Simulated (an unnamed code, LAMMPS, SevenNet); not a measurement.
**TO(Γ) frequency of rock-salt SrO: levels of theory against measurement**

Reference value: 224 cm⁻¹ (measured, temperature not stated, no zero-point or thermal correction; as tabulated in Roshan et al. (2021), arXiv:2110.13857).

```csv
level (code),value (cm⁻¹),cell (Å³/atom)
"ionic model bush1994 (shell model, LAMMPS)",228,16.92
SevenNet-0,193,17.66
LDA (unnamed code),216,16.23
PBE (unnamed code),___,17.52
r²SCAN (unnamed code),___,17.17
B3LYP (VWN-RPA form) (unnamed code),201,17.58
HSE06 (unnamed code),___,17.11
LC-ωPBE (unnamed code),225,17.10
PBE0 (unnamed code),___,17.10
r²SCAN0 (unnamed code),224,16.94
r²SCANh (unnamed code),218,17.08
Hartree–Fock (unnamed code),225,17.80
```

### Question
Complete the blanks.

### Answer

- PBE (unnamed code), value (cm⁻¹): 190
- r²SCAN (unnamed code), value (cm⁻¹): 214
- HSE06 (unnamed code), value (cm⁻¹): 207
- PBE0 (unnamed code), value (cm⁻¹): 209

Differences against the reference: ionic model bush1994 +1.8 %, SevenNet-0 -13.8 %, LDA -3.6 %, PBE -15.2 %, r²SCAN -4.5 %, B3LYP (VWN-RPA form) -10.3 %, HSE06 -7.6 %, LC-ωPBE +0.4 %, PBE0 -6.7 %, r²SCAN0 0.0 %, r²SCANh -2.7 %, Hartree–Fock +0.4 %.

Once the reference is moved by up to 3.0 % (a margin picked here for doubts on the reference and the settings, and for temperature and zero-point motion) and values within 0.7 % count as equal, the nearest can be r²SCAN0 (0.0 %), LC-ωPBE (+0.4 %), Hartree–Fock (+0.4 %), ionic model bush1994 (+1.8 %), r²SCANh (-2.7 %) or LDA (-3.6 %). Of all the levels in the table, PBE (-15.2 %) misses by most.

The reference isn't brought to a static lattice, while the calculations are for one, so the differences are not the levels' errors alone.  Each level is taken at its own relaxed cell. Cutoffs and k meshes differ between the levels. The unnamed code's density-functional and Hartree–Fock values are scalar-relativistic unless marked +SOC, with PAW data made under PBE.

Empirical potentials (ionic model bush1994) are fitted to chosen data: where that held the value shown, agreement is built in, and what lay outside the fit can be far off. Machine-learned potentials (SevenNet-0) are trained on DFT data: a solid inside that data is no test of them.

Differences are worked out from the printed values.
